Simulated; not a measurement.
# PH₂+ (singlet): trial inputs and their diagnosis at angle H2–P1–H3 = 89.1°

2 inputs are run for PH₂+ (singlet) as typed; the log has to tell whether the result can be used and what must change.

Method: the settings change from run to run; program: unnamed code, Gaussian basis.

9 further runs of the same task are left out: 7 that didn't finish, 2 set aside as unsound or not needed.

**1. The system**

The geometry derives from a PBE0/def2-TZVP stationary point (not a proven minimum). One angle is set to the value named; bond lengths are kept.

3 atoms, charge 1, spin multiplicity 1.

Atoms are counted from 1 here; the program's logs count them from 0.

Bond lengths: P1–H2 1.429 Å, P1–H3 1.429 Å. Angles: H2–P1–H3 89.1°.

Geometry (Å):

```xyz
3
H2P
P     0.0000   -0.0622    0.0000
H     0.0000    0.9563   -1.0026
H     0.0000    0.9563    1.0026
```

**2. Try 1**

in.yaml reads:

```yaml
crystal:
  periodic: [false, false, false]
  atoms:
    - {symbol: P, position_ang: [0.000000, -0.062237, 0.000000]}
    - {symbol: H, position_ang: [0.000000, 0.956257, -1.002620]}
    - {symbol: H, position_ang: [0.000000, 0.956257, 1.002620]}
basis:
  gaussian: {orbitals: cc-pVDZ}
total_charge: 1
correlation: {active_space: {window: {electrons: 6, orbitals: 2}}}
```

The run is started by

```sh
dft run in.yaml --threads 1 --pin off --events-out ev --progress --plain --max-ram 2393MiB
```

The log of the run:

```text
Functional definition: HF
  name "HF"
  cite "Fock, Z. Phys. 61, 126 (1930) doi:10.1007/BF01340294"
  parent pbe
  exchange = exact_x
  correlation = 0
282 factors; integrals over basis functions are off by at most 9.1e-4 eV
mean field evaluation 1: about -9293.2597 eV, gradient 6.7e0 eV
mean field evaluation 2: about -9293.2607 eV, gradient 6.7e0 eV
mean field evaluation 4: about -9293.4727 eV, gradient 2.7e-1 eV
mean field evaluation 8: about -9293.4731 eV, gradient 3.9e-5 eV
mean field -9293.47313499 eV, -341.5288383684 hartree, gradient 9.2e-7 eV, S^2 0.000000; 0 other end points of the search recorded, 0 dependent functions left out
reference -9293.47313499 eV, -341.5288383684 hartree; 8, 8 occupied and 20, 20 virtual orbitals, 282 factors
Error: 6 electrons in 2 orbitals form no window around the highest filled level of the reference
```

Wall time 0.24 s (1 thread of Intel Xeon at 2.50GHz, shared host).

What is wrong: The run stopped with an error. The active window can't be built from these electrons and orbitals. Cure: choose counts that fit the spin, the electrons and the basis.

**3. Try 2**

in.yaml reads:

```yaml
crystal:
  periodic: [false, false, false]
  atoms:
    - {symbol: P, position_ang: [0.000000, -0.062237, 0.000000]}
    - {symbol: H, position_ang: [0.000000, 0.956257, -1.002620]}
    - {symbol: H, position_ang: [0.000000, 0.956257, 1.002620]}
basis:
  gaussian: {orbitals: def2-TZVPP}
total_charge: 1
correlation: {method: fci, electrons: all}
output: {forces: true}
```

The command is unchanged.

The log of the run:

```text
Functional definition: HF
  name "HF"
  cite "Fock, Z. Phys. 61, 126 (1930) doi:10.1007/BF01340294"
  parent pbe
  exchange = exact_x
  correlation = 0
835 factors; integrals over basis functions are off by at most 1.7e-7 eV
mean field evaluation 1: about -9293.4625 eV, gradient 8.7e0 eV
mean field evaluation 2: about -9293.4612 eV, gradient 8.7e0 eV
mean field evaluation 4: about -9293.7526 eV, gradient 5.8e-1 eV
mean field evaluation 8: about -9293.7550 eV, gradient 4.8e-4 eV
mean field -9293.75501147 eV, -341.5391971379 hartree, gradient 2.1e-6 eV, S^2 0.000000; 0 other end points of the search recorded, 0 dependent functions left out; unrestricted orbitals would lower it
reference -9293.75501147 eV, -341.5391971379 hartree; 8, 8 occupied and 62, 62 virtual orbitals, 835 factors
Error: with its determinants' occupation strings, the run needs 621.00 GiB of memory, and 2.33 GiB are given
refused for memory
```

Run time: 1.7 s. Hardware: 1 thread of Intel Xeon at 2.50GHz, shared host.

Diagnosis: The run was refused for memory. The method is too large for the memory allowed. To mend it, freeze cores, shrink the basis or take a lower level.

**4. How the runs ended**

| try | level | ended | cause | time |
| --- | --- | --- | --- | --- |
| 1 | CASSCF(6,2)/cc-pVDZ | stopped by an error | the active window can't be built from these electrons and orbitals | 0.24 s |
| 2 | FCI/def2-TZVPP | out of memory | the method is too large for the memory allowed | 1.7 s |

1 stopped by an error, 1 out of memory.
